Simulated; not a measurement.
We consider 1T (CdI2-type) ZrSe2, described by HSE06 (plane waves, PAW).

Numerical settings: plane-wave cutoff 500 eV, 12×12×4 k mesh (along the axes of the cell as run), Fermi–Dirac smearing 0.05 eV, scalar-relativistic PAW data made under PBE.

Cell (relaxed at this level):

```cif
data_Se2Zr
_chemical_formula_sum 'Zr1 Se2'
_space_group_name_H-M_alt 'P-3m1'
_space_group_IT_number 164
_space_group_name_Hall '-P 3 2"'
_cell_length_a 3.79140
_cell_length_b 3.79140
_cell_length_c 6.77011
_cell_angle_alpha 90.000
_cell_angle_beta 90.000
_cell_angle_gamma 120.000
loop_
_atom_site_label
_atom_site_type_symbol
_atom_site_symmetry_multiplicity
_atom_site_Wyckoff_symbol
_atom_site_fract_x
_atom_site_fract_y
_atom_site_fract_z
_atom_site_occupancy
Zr1 Zr 1 a 0.00000 0.00000 0.00000 1
Se1 Se 2 d 0.33333 0.66667 0.23089 1
```

**Question.** What does this level give for the band gap?

**Answer.** 
band gap: 1.10 eV (on the SCF k mesh)

Measured, for comparison: band gap 1.18 eV (temperature not stated, no zero-point or thermal correction, fundamental, indirect, our sources range from 0.90 to 1.20; as tabulated in Rybak et al. (2022), arXiv:2210.12074).

Note: the cell comes from a level without a dispersion term, which matters for the spacing of layers, chains or molecules; the cell has widely spaced layers and the level no dispersion term, so their spacing can come out too large, and the gap, which depends on it, can shift too.

Spin–orbit coupling is not included.

Computed values are for the static lattice.

Cost on a shared machine: around 3 core-hours (rough).

The program is a first-principles code.
